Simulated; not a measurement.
Ca (fcc (Cu type)): measured values beside static-lattice DFT from the program (plane waves, PAW), each functional on its own relaxed cell.

Basis and source of the measured values:
- a, V: static lattice; 0 K; as given in Gábor I. Csonka, John P. Perdew, Adrienn Ruzsinszky et al., Physical Review B (2009), arXiv:0903.4037
- B₀: static lattice; 0 K; corrected for temperature and zero-point phonon effects; sources disagree; as given in H. Levämäki, M. P. J. Punkkinen, K. Kokko et al., Physical Review B (2014), arXiv:1402.3671
- C44: temperature not stated; as given in Travis E. Jones, Mark E. Eberhart, Dennis P. Clougherty, Physical Review Letters (2010), arXiv:1012.0803

```json
[
 {"quantity": "a (Å)", "measured": "5.553", "LDA": "5.336", "PBE": "5.526", "PBE+D3(BJ)": "5.435", "PBEsol": "___", "r²SCAN": "5.567", "r²SCAN+D4": "5.546"},
 {"quantity": "V (Å³/atom)", "measured": "42.81", "LDA": "37.98", "PBE": "42.18", "PBE+D3(BJ)": "40.13", "PBEsol": "___", "r²SCAN": "43.12", "r²SCAN+D4": "42.64"},
 {"quantity": "B₀ (GPa)", "measured": "18.6", "LDA": "19.1", "PBE": "17.4", "PBE+D3(BJ)": "18.3", "PBEsol": "___", "r²SCAN": "17.9", "r²SCAN+D4": "–"},
 {"quantity": "C44 (GPa)", "measured": "16.0", "LDA": "16.4", "PBE": "15.7", "PBE+D3(BJ)": "16.9", "PBEsol": "___", "r²SCAN": "17.5", "r²SCAN+D4": "–"}
]
```

Task: Some entries are withheld; supply them.

Result: 
- a (Å), PBEsol: 5.455
- V (Å³/atom), PBEsol: 40.57
- B₀ (GPa), PBEsol: 17.9
- C44 (GPa), PBEsol: 16.2

Errors where the measurement is reduced to the static lattice: a: LDA -3.9 %, PBE -0.5 %, PBE+D3(BJ) -2.1 %, PBEsol -1.8 %, r²SCAN 0.2 %, r²SCAN+D4 -0.1 %; V: LDA -11.3 %, PBE -1.5 %, PBE+D3(BJ) -6.3 %, PBEsol -5.2 %, r²SCAN 0.7 %, r²SCAN+D4 -0.4 %.

Where the basis is not the static lattice, differences also hold thermal and zero-point effects, which the calculations leave out.

All cells were relaxed under the symmetry of their starts (and spin orders); stability against distortions was not tested throughout.

Potentials: the earlier of the program's two PAW sets. The files were generated under PBE; for other functionals the program regenerates the frozen cores, and for LDA and PBEsol the local potential too.

The program is a plane-wave DFT code.
